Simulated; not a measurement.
At an interface, oxygen moves towards the element that binds it most strongly. Formation energy per oxygen atom ranks the binary oxides, and the reference for it cancels in every difference.

The yardstick is β-Ga2O3. Reaction per O atom: the row's oxide plus the reference's other element gives the reference oxide plus the row's element.

Methods, by column: ΔH_f: r²SCAN, 0 K, against the elements in the same set-up, no fitted corrections; the partner's electronegativity: pymatgen's element table.

Model phases, started by placing the elements on a structure type or from a typed cell, with no claim that they are known: Al2O3 (bixbyite). Runs started from generated or typed cells of the structure named: β-Ga2O3; monoclinic HfO2; TiO2. No claim is made that these are known or stable phases: ZrO2 (Pnma, oP12); SiO2 (P6₃22, hP12). Over 15 meV/atom above the lowest phase of their formula at hand: ZrO2 (Pnma, oP12) (27 meV/atom, r²SCAN), Al2O3 (bixbyite) (40 meV/atom, r²SCAN). Spin–orbit coupling is left out unless named. ΔH_f counts from the lowest computed solid of each element, oxygen or nitrogen as a molecular crystal: Al (Fm-3m), Ba (Im-3m), Ga (Cmce), Hf (P6_3/mmc), O (C2/m, antiferromagnetic), Si (Fd-3m), Ti (P6/mmm), Zr (P6_3/mmc).

Definitions used: energy per O = ΔH_f × atoms per O; reaction energy = reference − row (positive: the row is not reduced).

| crystal | ΔH_f (eV/atom) | atoms per O | electronegativity of the partner (Pauling) | measured ΔH_f (eV/atom) | energy per O (eV) | reaction energy (eV) |
|---|---|---|---|---|---|---|
| β-Ga2O3, reference | −2.063 | 1.667 | 1.81 | – | −3.439 | 0.00 |
| ZrO2 (Pnma, oP12) | −3.692 | 1.500 | 1.33 | – | −5.538 | 2.10 |
| monoclinic HfO2 | −3.775 | 1.500 | 1.30 | – | ? | ? |
| TiO2 (anatase) | −3.299 | 1.500 | 1.54 | −3.24 | ? | ? |
| Al2O3 (bixbyite) | −3.245 | 1.667 | 1.61 | – | ? | ? |
| SiO2 (P6₃22, hP12) | −2.982 | 1.500 | 1.90 | – | −4.473 | 1.03 |
| BaO (rock salt) | −2.738 | 2.000 | 0.89 | −2.84 | −5.476 | 2.04 |

**Question.** Some entries are withheld; supply them.

**Answer.** 
- Al2O3 (bixbyite): energy per O: −3.245 × 1.667 = −5.409 eV; reaction energy: (−3.439) − (−5.409) = 1.97 eV.
- monoclinic HfO2: energy per O: −3.775 × 1.500 = −5.663 eV; reaction energy: (−3.439) − (−5.663) = 2.22 eV.
- TiO2: energy per O: −3.299 × 1.500 = −4.949 eV; reaction energy: (−3.439) − (−4.949) = 1.51 eV.

In order of reaction energy, most stable first: monoclinic HfO2 (2.22 ± 0.065), ZrO2 (Pnma, oP12) (2.10 ± 0.065) ≈ BaO (2.04 ± 0.084) ≈ Al2O3 (bixbyite) (1.97 ± 0.071), TiO2 (1.51 ± 0.065), SiO2 (P6₃22, hP12) (1.03 ± 0.065), β-Ga2O3 (0.00 ± 0.071). The ± follows from allowances picked for this note (ΔH_f 0.04 eV/atom, 0.025 eV on the figure itself), carried to first order and added in quadrature, each row's own inputs moving alone; ≈ joins neighbours closer than their two ± added in quadrature. On this figure 6 of 6 candidates do clearly better than the reference.

Not reduced by the reference's element: ZrO2 (Pnma, oP12), monoclinic HfO2, TiO2, Al2O3 (bixbyite), SiO2 (P6₃22, hP12), BaO (the elements of such rows can in turn scavenge oxygen from β-Ga2O3). Reduced: none.

ΔH_f, computed minus measured: TiO2 −0.06 eV/atom, BaO +0.10 eV/atom. The miss passes 2.5 times the allowance (10 % at least for gaps, and where none is set) for BaO; the cause may lie in the method, in the phase or state computed, or in the measured entry.

Lower oxides of the row's element, ternary and intermetallic products and entropy are ignored and can undo a positive result. Uncorrected formation energies carry the functional's error for the molecule, which cancels in the reaction energy. Phases over 50 meV/atom above the lowest one at hand were not drawn (by r²SCAN where it compared them, else by the largest value; a layered or molecular lowest phase counts only with a dispersion term); other phases could lie lower still. Each row is the phase named, which need not be the stable one under ambient conditions. Rows were sampled with a lean to familiar crystals, related or not, whatever their agreement with measurement; tables with many equal figures were not kept. Limits of the draw: ΔH_f under −0.1 eV/atom; for ΔH_f, runs without a dispersion term, no Mn, and elements whose lowest cell is their usual one, save Ti, whose lowest computed cell is the ω phase (P6/mmm) and not the usual hcp. As a rule kept out of such tables: 4f compounds, open-shell compounds run without a Hubbard term, cells found unstable in the tests at hand, cells close to a higher symmetry, and runs set to a pressure or over 12 % in volume from the crystal's fullest run. A dash marks a value that is not given here.

A measured value of the kinds listed is shown where the reference table holds a checked lead value of that kind for the structure, not marked there as doubtful, approximate or recalled, whatever its agreement with ours; values from the Materials Project, the COD, web pages and sources after 2024 are not used, and direct gaps only where our runs find the gap direct. Measured values: TiO2 ΔH_f (room temperature; 298 K), BaO ΔH_f (room temperature; 298 K), as given in arXiv:1811.08952. Differences from them hold thermal and zero-point effects unless the basis says static lattice.
